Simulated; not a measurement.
Computed properties of V

V:
```
CELL_PARAMETERS angstrom
     -1.46297     1.46297     1.46297
      1.46297    -1.46297     1.46297
      1.46297     1.46297    -1.46297
ATOMIC_POSITIONS crystal
  V  0.00000 0.00000 0.00000
```

Space group Im-3m (No. 229), bcc (W type); conventional cell a = b = c = 2.926 Å, α = β = γ = 90.00°.

Method: plane-wave PAW LDA. Geometry: relaxed at this level of theory. Other levels are named where they apply.

**Cell and energy**

```yaml
volume_per_atom: 12.52 Å³
density: 6.75 g/cm³
```

**Electronic structure**

```yaml
electronic_character: metallic (no gap)
Density of states at the Fermi level: 1.7 states/eV per atom (mean over ±0.08 eV)
```

**Magnetism**

```yaml
magnetic_order: non-magnetic (starting moments vanished)
```

**Mechanics**

```yaml
Bulk modulus (Birch–Murnaghan fit): 210 GPa
Pressure derivative B′: 3.8
Elastic constants (relaxed ions, GPa): C11 = 314, C12 = 158, C44 = 11.4
mechanical_stability: stable (all eigenvalues of C positive)
hill_bulk_and_shear_moduli: 210 and 27.6 GPa
Young's modulus: 79.4 GPa
Poisson's ratio: 0.44
debye_temperature_from_the_elastic_constants: 295 K
```

Measured values beside these (the calculation is for a static lattice, so differences also hold thermal and zero-point effects unless the basis says static lattice):

| quantity | measured | LDA | basis and source |
|---|---|---|---|
| a (Å) | 3.021 | 2.926 | static lattice; 0 K; static lattice: zero-point anharmonic expansion removed; as given in Daniel Mejia-Rodriguez, S. B. Trickey, Physical review. B. (2018), arXiv:1807.09216 |
| B₀ (GPa) | 161 | 210 | static lattice; 0 K; corrected for temperature and zero-point phonon effects; as given in H. Levämäki, M. P. J. Punkkinen, K. Kokko et al., Physical Review B (2014), arXiv:1402.3671 |
| C11 (GPa) | 232 | 314 | 0 K or low temperature; 0 K; extrapolated to 0 K; zero-point effects included; as given in Rui Wang, Xiaoxiao Ma, Linfeng Zhang et al., Physical Review Materials (2022), arXiv:2209.12322 |
| C12 (GPa) | 119 | 158 | 0 K or low temperature; 0 K; extrapolated to 0 K; zero-point effects included; as given in Rui Wang, Xiaoxiao Ma, Linfeng Zhang et al., Physical Review Materials (2022), arXiv:2209.12322 |
| C44 (GPa) | 46.0 | 11.4 | 0 K or low temperature; 0 K; extrapolated to 0 K; zero-point effects included; as given in Rui Wang, Xiaoxiao Ma, Linfeng Zhang et al., Physical Review Materials (2022), arXiv:2209.12322 |

The LDA relaxation kept the symmetry of its start. The workflow began spin-polarised and lost its moments. As this level gives no gap, shear constants depend on the k-mesh and smearing (Fermi–Dirac, 0.1 eV here). On the denser mesh and wider smearing of the elastic run this cell carries a stress of 0.4 GPa.

Potentials: the earlier of the program's two PAW sets. The files were generated under PBE; for other functionals the program regenerates the frozen cores, and for LDA and PBEsol the local potential too.
